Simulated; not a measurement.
# AlBH+ (quintet): from Hartree-Fock to the top rungs, 6-31G, part 2 of 2

Gaussian basis; 6-31G, core rule «outside noble gas», up to 6 orbitals frozen. The steps go on from the part before.

## 9. CISDTQ

The input, in.yaml:

```yaml
crystal:
  periodic: [false, false, false]
  atoms:
    - {symbol: B, position_ang: [0.000000, 0.000000, 1.817000]}
    - {symbol: Al, position_ang: [0.000000, 0.000000, -0.120000]}
    - {symbol: H, position_ang: [0.000000, 0.000000, -1.697000]}
basis:
  gaussian: {orbitals: 6-31G}
total_charge: 1
magnetization: {spin_polarized: false, initial_magnetization: 4}
correlation: {active_space: {ras: {orbitals: [1, 4, 13], electrons: 6, max_holes: 4, max_particles: 4}, fixed_orbitals: true}}
```

Launch:

```bash
$ dft run in.yaml --threads 1 --pin off --events-out ev --progress --plain --max-ram 2393MiB
```

Log:

```text
Functional definition: HF
  name "HF"
  cite "Fock, Z. Phys. 61, 126 (1930) doi:10.1007/BF01340294"
  parent pbe
  exchange = exact_x
  correlation = 0
296 factors; integrals over basis functions are off by at most 1.3e-4 eV
mean field evaluation 1: about -7251.5424 eV, gradient 1.1e1 eV
mean field evaluation 2: about -7251.6101 eV, gradient 1.1e1 eV
mean field evaluation 4: about -7253.1995 eV, gradient 3.4e0 eV
mean field evaluation 8: about -7253.3748 eV, gradient 4.5e-1 eV
mean field evaluation 16: about -7253.7173 eV, gradient 1.9e0 eV
mean field evaluation 32: about -7253.4240 eV, gradient 1.2e0 eV
mean field -7254.01854407 eV, -266.5802645441 hartree, gradient 2.5e-6 eV, S^2 6.000000; 2 other end points of the search recorded, 0 dependent functions left out
reference -7254.01854407 eV, -266.5802645441 hartree; 11, 7 occupied and 13, 17 virtual orbitals, 296 factors
state -7255.84391554 eV, -266.6473457086 hartree
Total energy: -7255.84391554 eV, -266.6473457086 hartree
```

It took 3 s on 1 thread of Arm Neoverse N1, shared host.

From the report: 21,425 determinants.

## 10. CCSDTQ on ROHF

in.yaml: that of step 9 with these lines changed.

```diff
@@ -10,2 +10,2 @@
 magnetization: {spin_polarized: false, initial_magnetization: 4}
-correlation: {active_space: {ras: {orbitals: [1, 4, 13], electrons: 6, max_holes: 4, max_particles: 4}, fixed_orbitals: true}}
+correlation: {method: ccsdtq, electrons: outside_noble_gas}
```

The command is unchanged.

Log, shortened:

```text
Functional definition: HF
  name "HF"
  cite "Fock, Z. Phys. 61, 126 (1930) doi:10.1007/BF01340294"
  parent pbe
[...]
497 factors; integrals over basis functions are off by at most 9.0e-8 eV
[...]
mean field -7254.01865070 eV, -266.5802684630 hartree, gradient 2.5e-6 eV, S^2 6.000000; 5 other end points of the search recorded, 0 dependent functions left out
determinant -7254.01865070 eV, -266.5802684630 hartree, with singles and doubles -7255.69016591 eV, -266.6416955136 hartree
determinant -7251.29737383 eV, -266.4802633823 hartree, with singles and doubles -7252.85644667 eV, -266.5375582525 hartree
determinant -7251.13206719 eV, -266.4741884756 hartree, with singles and doubles -7252.39892836 eV, -266.5207447647 hartree
6 core orbitals not correlated: weight in the atoms' cores, before any rotation towards them, 1.000 or more for the frozen orbitals, at most 0.000 for the correlated occupied ones
reference -7254.01865070 eV, -266.5802684630 hartree; 5, 1 occupied and 13, 17 virtual orbitals, 497 factors
second order -0.97492533 eV of doubles, -0.01178894 eV of singles
cycle   1  -1.26771367 eV  change   -2.8e-1 eV  update   7.2e-2
[...]
cycle  22  -1.82626694 eV  change    2.0e-7 eV  update   9.8e-8
Total energy: -7255.84491764 eV, -266.6473825350 hartree
```

Wall time 18 s (1 thread of Arm Neoverse N1, shared host).

From the report: correlation -1.8263 eV; T1 0.124; largest double amplitude 0.14.

## 11. CCSDTQ on UHF

in.yaml: that of step 10 with these lines changed.

```diff
@@ -9,3 +9,3 @@
 total_charge: 1
-magnetization: {spin_polarized: false, initial_magnetization: 4}
+magnetization: {spin_polarized: true, initial_magnetization: 4}
 correlation: {method: ccsdtq, electrons: outside_noble_gas}
```

Same command.

Log, shortened:

```text
Functional definition: HF
  name "HF"
  cite "Fock, Z. Phys. 61, 126 (1930) doi:10.1007/BF01340294"
  parent pbe
[...]
497 factors; integrals over basis functions are off by at most 9.0e-8 eV
[...]
mean field -7254.07569497 eV, -266.5823648009 hartree, gradient 1.0e-6 eV, S^2 6.024442; 4 other end points of the search recorded, 0 dependent functions left out
determinant -7254.07569497 eV, -266.5823648009 hartree, with singles and doubles -7255.71061577 eV, -266.6424470322 hartree
determinant -7251.33094666 eV, -266.4814971612 hartree, with singles and doubles -7252.86193713 eV, -266.5377600230 hartree
determinant -7251.17127067 eV, -266.4756291768 hartree, with singles and doubles -7252.39914271 eV, -266.5207526417 hartree
6 core orbitals not correlated: weight in the atoms' cores, before any rotation towards them, 1.000 or more for the frozen orbitals, at most 0.000 for the correlated occupied ones
reference -7254.07569497 eV, -266.5823648009 hartree; 5, 1 occupied and 13, 17 virtual orbitals, 497 factors
second order -0.96736949 eV of doubles, -0.00000000 eV of singles
cycle   1  -1.25255014 eV  change   -2.9e-1 eV  update   7.2e-2
[...]
cycle  19  -1.76970300 eV  change   -3.3e-7 eV  update   4.1e-7
Total energy: -7255.84539797 eV, -266.6474001867 hartree
```

It took 16 s on 1 thread of Arm Neoverse N1, shared host.

From the report: ⟨S²⟩ of the determinant 6.024 (pure quintet: 6.00); correlation -1.7697 eV; T1 0.102; largest double amplitude 0.14.

## 12. CASSCF and MRCISD+Q, 6 electrons in 9 orbitals

in.yaml: that of step 11 with these lines changed.

```diff
@@ -9,3 +9,3 @@
 total_charge: 1
-magnetization: {spin_polarized: true, initial_magnetization: 4}
-correlation: {method: ccsdtq, electrons: outside_noble_gas}
+magnetization: {spin_polarized: false, initial_magnetization: 4}
+correlation: {method: fic_mrcisd_q, electrons: outside_noble_gas, active_space: {window: {electrons: 6, orbitals: 9}, shells: [{species: Al, l: s, shell: 3}, {species: Al, l: p, shell: 3}, {species: B, l: s, shell: 2}, {species: B, l: p, shell: 2}, {species: H, l: s, shell: 1}]}}
```

The command is unchanged.

Log, shortened:

```text
Functional definition: HF
  name "HF"
  cite "Fock, Z. Phys. 61, 126 (1930) doi:10.1007/BF01340294"
  parent pbe
[...]
497 factors; integrals over basis functions are off by at most 9.0e-8 eV
[...]
mean field -7254.01865070 eV, -266.5802684630 hartree, gradient 2.5e-6 eV, S^2 6.000000; 2 other end points of the search recorded, 0 dependent functions left out
reference -7254.01865070 eV, -266.5802684630 hartree; 11, 7 occupied and 13, 17 virtual orbitals, 497 factors
state -7255.50067951 eV, -266.6347320171 hartree
contracted CI cycle   1: correlation 0.00000000 eV, 0.0000000000 hartree, residual 3.48e0 eV
contracted CI cycle   2: correlation -0.32614024 eV, -0.0119854326 hartree, residual 7.07e-1 eV
contracted CI cycle   3: correlation -0.33736003 eV, -0.0123977523 hartree, residual 1.52e-1 eV
contracted CI cycle   4: correlation -0.33785987 eV, -0.0124161213 hartree, residual 3.63e-2 eV
contracted CI cycle   5: correlation -0.33788620 eV, -0.0124170888 hartree, residual 8.09e-3 eV
contracted CI cycle   6: correlation -0.33788750 eV, -0.0124171365 hartree, residual 1.82e-3 eV
contracted CI cycle   7: correlation -0.33788756 eV, -0.0124171390 hartree, residual 3.92e-4 eV
state -7255.50067951 eV, -266.6347320171 hartree; corrected -7255.84232353 eV, -266.6472872032 hartree
Total energy: -7255.84232353 eV, -266.6472872032 hartree
Checks for a lower state left out: starts, orbital_swaps
```

It took 4 s on 1 thread of Arm Neoverse N1, shared host; peak memory 0.3 GiB.

From the report: 320 determinants; active occupations 1.90, 1.04, 0.97, 0.97, 0.97, 0.06, 0.04, 0.04, 0.01.

## 13. CASSCF and NEVPT2, 6 electrons in 9 orbitals

The input, in.yaml:

```yaml
crystal:
  periodic: [false, false, false]
  atoms:
    - {symbol: B, position_ang: [0.000000, 0.000000, 1.817000]}
    - {symbol: Al, position_ang: [0.000000, 0.000000, -0.120000]}
    - {symbol: H, position_ang: [0.000000, 0.000000, -1.697000]}
basis:
  gaussian: {orbitals: 6-31G}
total_charge: 1
magnetization: {spin_polarized: false, initial_magnetization: 4}
correlation: {method: sc_nevpt2, electrons: outside_noble_gas, active_space: {window: {electrons: 6, orbitals: 9}, shells: [{species: Al, l: s, shell: 3}, {species: Al, l: p, shell: 3}, {species: B, l: s, shell: 2}, {species: B, l: p, shell: 2}, {species: H, l: s, shell: 1}]}}
```

The command is unchanged.

Log:

```text
Functional definition: HF
  name "HF"
  cite "Fock, Z. Phys. 61, 126 (1930) doi:10.1007/BF01340294"
  parent pbe
  exchange = exact_x
  correlation = 0
497 factors; integrals over basis functions are off by at most 9.0e-8 eV
mean field evaluation 1: about -7251.6002 eV, gradient 1.1e1 eV
mean field evaluation 2: about -7251.6124 eV, gradient 1.1e1 eV
mean field evaluation 4: about -7253.2004 eV, gradient 3.4e0 eV
mean field evaluation 8: about -7253.3815 eV, gradient 3.1e-1 eV
mean field evaluation 16: about -7254.0170 eV, gradient 1.9e-1 eV
mean field evaluation 32: about -7252.4517 eV, gradient 5.9e0 eV
mean field -7254.01865070 eV, -266.5802684630 hartree, gradient 2.5e-6 eV, S^2 6.000000; 2 other end points of the search recorded, 0 dependent functions left out
reference -7254.01865070 eV, -266.5802684630 hartree; 11, 7 occupied and 13, 17 virtual orbitals, 497 factors
state -7255.50067951 eV, -266.6347320171 hartree
state -7255.50067951 eV, -266.6347320171 hartree; corrected -7255.74445190 eV, -266.6436904871 hartree
Total energy: -7255.74445190 eV, -266.6436904871 hartree
Checks for a lower state left out: starts, orbital_swaps
```

Run time: 2 s. Hardware: 1 thread of Arm Neoverse N1, shared host.

From the report: 320 determinants; active occupations 1.90, 1.04, 0.97, 0.97, 0.97, 0.06, 0.04, 0.04, 0.01.

## 14. Full CI

The input, in.yaml:

```yaml
crystal:
  periodic: [false, false, false]
  atoms:
    - {symbol: B, position_ang: [0.000000, 0.000000, 1.817000]}
    - {symbol: Al, position_ang: [0.000000, 0.000000, -0.120000]}
    - {symbol: H, position_ang: [0.000000, 0.000000, -1.697000]}
basis:
  gaussian: {orbitals: 6-31G}
total_charge: 1
magnetization: {spin_polarized: false, initial_magnetization: 4}
correlation: {method: fci, electrons: outside_noble_gas}
```

Same command.

Log:

```text
Functional definition: HF
  name "HF"
  cite "Fock, Z. Phys. 61, 126 (1930) doi:10.1007/BF01340294"
  parent pbe
  exchange = exact_x
  correlation = 0
497 factors; integrals over basis functions are off by at most 9.0e-8 eV
mean field evaluation 1: about -7251.6002 eV, gradient 1.1e1 eV
mean field evaluation 2: about -7251.6124 eV, gradient 1.1e1 eV
mean field evaluation 4: about -7253.2004 eV, gradient 3.4e0 eV
mean field evaluation 8: about -7253.3815 eV, gradient 3.1e-1 eV
mean field evaluation 16: about -7254.0170 eV, gradient 1.9e-1 eV
mean field evaluation 32: about -7252.4517 eV, gradient 5.9e0 eV
mean field -7254.01865070 eV, -266.5802684630 hartree, gradient 2.5e-6 eV, S^2 6.000000; 2 other end points of the search recorded, 0 dependent functions left out
6 core orbitals not correlated: weight in the atoms' cores, before any rotation towards them, 1.000 or more for the frozen orbitals, at most 0.000 for the correlated occupied ones
reference -7254.01865070 eV, -266.5802684630 hartree; 5, 1 occupied and 13, 17 virtual orbitals, 497 factors
state -7255.84515188 eV, -266.6473911430 hartree
Total energy: -7255.84515188 eV, -266.6473911430 hartree
```

It took 2.9 s on 1 thread of Arm Neoverse N1, shared host.

From the report: 39,424 determinants, symmetry A2.

## 15. How many determinants matter

Natural occupations of the FCI state about the gap (report; correlated orbitals 1 to 10): 1.892, 1.042, 0.969, 0.965, 0.965, 0.060, 0.043, 0.043, 0.007, 0.004. The count of effectively unpaired electrons, Σ n²(2 − n)², is 4.06; a single determinant of this spin has 4.

## 16. Misses and costs

The yardstick is full CI for this spin, exact in this basis with these frozen cores. Rows without a time come out of other runs: HF, MP2 and CCSD of CCSD(T), CCSDT of CCSDT(Q), CASSCF and MRCISD of the multireference runs.

Differences are taken before rounding.

| method | energy from the lowest RHF (kJ/mol) | from FCI (kJ/mol) | time |
| --- | --- | --- | --- |
| RHF | 0.0 | +176.2 |  |
| UHF | -5.5 | +170.7 |  |
| RMP2 | -95.2 | +81.0 |  |
| UMP2 | -98.8 | +77.4 |  |
| CISD | -161.8 | +14.5 | 1.1 s |
| RCCSD | -162.0 | +14.3 |  |
| UCCSD | -163.9 | +12.3 |  |
| RCCSD(T) | -170.0 | +6.2 | 2 s |
| UCCSD(T) | -171.0 | +5.2 | 1.7 s |
| BCCD(T) | -171.0 | +5.3 | 2.7 s |
| RCCSDT | -175.4 | +0.9 |  |
| UCCSDT | -175.5 | +0.8 |  |
| CISDTQ | -176.1 | +0.1 | 3 s |
| RCCSDT(Q) | -176.0 | +0.2 | 5.5 s |
| UCCSDT(Q) | -176.1 | +0.2 | 4 s |
| RCCSDTQ | -176.2 | 0.0 | 18 s |
| UCCSDTQ | -176.3 | 0.0 | 16 s |
| CASSCF valence | -143.0 | +33.2 |  |
| NEVPT2 valence | -166.5 | +9.7 | 2 s |
| MRCISD valence | -175.6 | +0.6 |  |
| MRCISD+Q valence | -176.0 | +0.3 | 4 s |
| FCI | -176.2 | 0 | 2.9 s |

Among the levels timed on like hardware and quicker than the yardstick, those that no quicker one beats, quickest first: CISD (1.1 s, +14.5 kJ/mol); UCCSD(T) (1.7 s, +5.2 kJ/mol).

## 17. Summary of results

What follows sums up all 2 parts.

| quantity | value |
| --- | --- |
| FCI below the RHF energy | -1.8266 eV |
| RMP2 from FCI | +81.0 kJ/mol |
| UMP2 from FCI | +77.4 kJ/mol |
| RCCSD from FCI | +14.3 kJ/mol |
| RCCSD(T) from FCI | +6.2 kJ/mol |
| UCCSD(T) from FCI | +5.2 kJ/mol |
| RCCSDT(Q) from FCI | +0.2 kJ/mol |
| UCCSDT(Q) from FCI | +0.2 kJ/mol |
| NEVPT2 valence from FCI | +9.7 kJ/mol |
| MRCISD+Q valence from FCI | +0.3 kJ/mol |
| levels within 1 kcal/mol (43 meV) | RCCSDT, UCCSDT, CISDTQ, RCCSDT(Q), UCCSDT(Q), RCCSDTQ, UCCSDTQ, MRCISD valence, MRCISD+Q valence |
| T1 diagnostic | 0.102 |
| effectively unpaired electrons | 4.06 |

In words: RCCSD(T) misses by +6.2 kJ/mol, 3.5 % of the correlation energy. The occupations are near whole numbers, but T1 = 0.102 shows that the orbitals relax strongly. Of the multireference levels listed MRCISD+Q valence comes nearest in total energy (+0.3 kJ/mol), which doesn't show that its space is the better one. These misses are within one basis, not against nature; the frozen cores of restricted and unrestricted runs differ, which can shift their rows.

UCCSD(T) reaches 5.2 kJ/mol from the reference in 1.7 s, where FCI took 2.9 s; the quickest level in the cost chart, CISD, takes 1.1 s and misses by 14.5 kJ/mol.
